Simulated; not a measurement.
System: chalcopyrite AgGaS2. Method: PBEsol+SOC (plane waves, PAW).

Run with plane-wave cutoff 520 eV, 8×8×8 k mesh, Fermi–Dirac smearing 0.01 eV, PAW data made under PBE.

Cell (measured lattice):

AgGaS$_{2}$ is taken in the tetragonal space group I-42d (No. 122), the chalcopyrite structure, Pearson symbol tI16. Conventional cell: a = b = 5.7574 Å, c = 10.3040 Å, α = β = γ = 90.00°. Ga on 4b sees 4 S at 2.300 Å (tetrahedral). Ag on 4a is surrounded by 4 S at 2.528 Å (tetrahedral). S on 8d is surrounded by 2 Ga at 2.300 Å and 2 Ag at 2.528 Å (tetrahedral). (Neighbours: up to the widest gap in distance over summed covalent radii, below 1.35, at either atom; cation-cation and far metal-metal contacts left out.)
(The calculation used a cell of 8 atoms; values per cell refer to that cell.)

Give the computed band gap.


- band gap: 0.88 eV (direct)

Measured, for comparison: band gap 2.73 eV (temperature not stated, no zero-point or thermal correction, direct or pseudo-direct at Γ; as tabulated in Ghosh et al. (2024), arXiv:2401.16805). Computed (rounded) less measured: band gap -1.85 eV.

Note: cell and atoms aren't relaxed at this level (pressure -1.4 GPa).

Computed values are for the static lattice.
